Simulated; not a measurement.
We consider chalcopyrite CuGaS₂, described by RPBE (plane waves, PAW).

Numerical settings: plane-wave cutoff 520 eV, 10×10×10 k mesh, Fermi–Dirac smearing 0.01 eV, no spin polarisation, scalar-relativistic PAW data made under PBE.

Shape and atoms are relaxed at each volume.

The direct gap at Γ against volume; x = 100 ln(V/19.867 Å³). One gap is withheld.

| V (Å³/atom) | x | gap (eV) |
|---|---|---|
| 19.073 | -4.08 | ? |
| 19.470 | -2.02 | 0.677 |
| 19.867 | 0.00 | 0.583 |
| 20.265 | 1.98 | 0.495 |
| 20.662 | 3.92 | 0.411 |

Fit a straight line to the rows shown, give the volume deformation potential and predict the withheld gap.

Means of the 4 rows: x̄ = 0.970, ȳ = 0.5415 eV. Σ(x − x̄)(y − ȳ) = -0.8773 and Σ(x − x̄)² = 19.604, so the slope is -0.0448 eV per unit of x, and dE_g/d ln V = -4.5 eV. At x = -4.08: 0.5415 + (-0.0448) × (-4.08 − (0.970)) = 0.768 eV. The run gives 0.776 eV, 0.008 eV above the line, as the curve bends the same way over all rows.

Measured, for comparison: band gap 2.5 eV (temperature not stated, not corrected to a static lattice, direct or pseudo-direct at Γ; as tabulated in Ghosh et al. (2024), arXiv:2401.16805).

Spin–orbit coupling is not included.

Note: the bulk modulus comes from volumes at which shape and atoms were relaxed.
